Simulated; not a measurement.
SrO (rock salt, Fm-3m) is relaxed with LDA (plane waves, PAW). What lattice parameters of the conventional cell result?

a = 5.065 Å.

Is it a metal or does it have a gap at this level?

A gap of 3.12 eV, indirect.

Measured, for comparison: a (Å) 5.160 [room temperature; 300 K; as given in Juan A. Santana, Jaron T. Krogel, Paul R. C. Kent et al., The Journal of Chemical Physics (2016), arXiv:1608.06321] against 5.065. The calculation is for a static lattice.

The LDA relaxation kept the symmetry of its start. Spin–orbit coupling is left out wherever it is not named.

Potentials: the earlier of the program's two PAW sets. The files were generated under PBE; for other functionals the program regenerates the frozen cores, and for LDA and PBEsol the local potential too.
